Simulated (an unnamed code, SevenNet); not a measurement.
2H WSe2, lattice parameter a

Reference value: 3.282 Å (measured, 300 K, not corrected to a static lattice; as tabulated in arXiv:1605.07067).

What do SevenNet-0, LDA, PBE, PBE-D4, PBE0-D4 give, and how far is each from the reference?


```tsv
level (code)	value (Å)	difference (%)
SevenNet-0	3.326	+1.34
LDA (unnamed code)	3.250	-0.98
PBE (unnamed code)	3.321	+1.19
PBE-D4 (unnamed code)	3.279	-0.09
PBE0-D4 (unnamed code)	3.249	-1.01
```

The reference is not for a static lattice or low temperature, so close values are not ranked against it.

The measured value isn't corrected to a static lattice, so vibrations enter the comparison. The crystal itself was run without spin with LDA, PBE, PBE-D4; a magnetic state was not tried in these runs. Density-functional levels without +SOC have no spin–orbit coupling. SevenNet-0: trained on PBE data without a dispersion term, it gives widely spaced layers much as PBE does (c is 14.86 Å, against 15.11 Å with PBE). LDA: LDA has no dispersion term either, though it tends to give short spacings of layers, chains or molecules. PBE: for a layered or molecular solid the relaxed cell lies over 5 % above the published volume, where the minimum can be shallow. PBE: the cell comes from a level without a dispersion term, which matters for the spacing of layers, chains or molecules. Cutoffs and k meshes differ between the levels. The unnamed code's density-functional and Hartree–Fock values are scalar-relativistic unless marked +SOC, with PAW data made under PBE.

Machine-learned potentials (SevenNet-0) are trained on DFT data: a solid inside that data is no test of them.

Differences are worked out from the printed values.

The unnamed code is a program for electronic structure.
